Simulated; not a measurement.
In plane-wave PAW PBE, Si₂Mo in the MoSi2 or CaC2 type structure (I4/mmm) relaxes to a = 3.217 Å, c = 7.873 Å. Against the elements it lies at -0.50 eV/atom, with no fitted shifts.

Electronic character: metallic (no gap).

An equation-of-state fit gives a bulk modulus of 204 GPa.

Measured, for comparison: a (Å) 3.205 [temperature not stated; as given in Orest Pavlosiuk, Przemysław Wojciech Swatek, Jian-Ping Wang et al., Physical review. B. (2022), arXiv:2202.05362] against 3.217; c (Å) 7.845 [temperature not stated; as given in Orest Pavlosiuk, Przemysław Wojciech Swatek, Jian-Ping Wang et al., Physical review. B. (2022), arXiv:2202.05362] against 7.873; ΔH_f (eV/atom) -0.50 [room temperature; 298 K; as given in Amanda Wang, Ryan Kingsbury, Matthew McDermott et al., Scientific Reports (2021), doi:10.1038/s41598-021-94550-5] against -0.50. The calculation is for a static lattice.

The PBE relaxation kept the symmetry of its start. The run is not spin-polarised. The references are the lowest solids computed at this level, not always the standard phases. Spin–orbit coupling is left out wherever it is not named.

Potentials: the later of the program's two PAW sets.
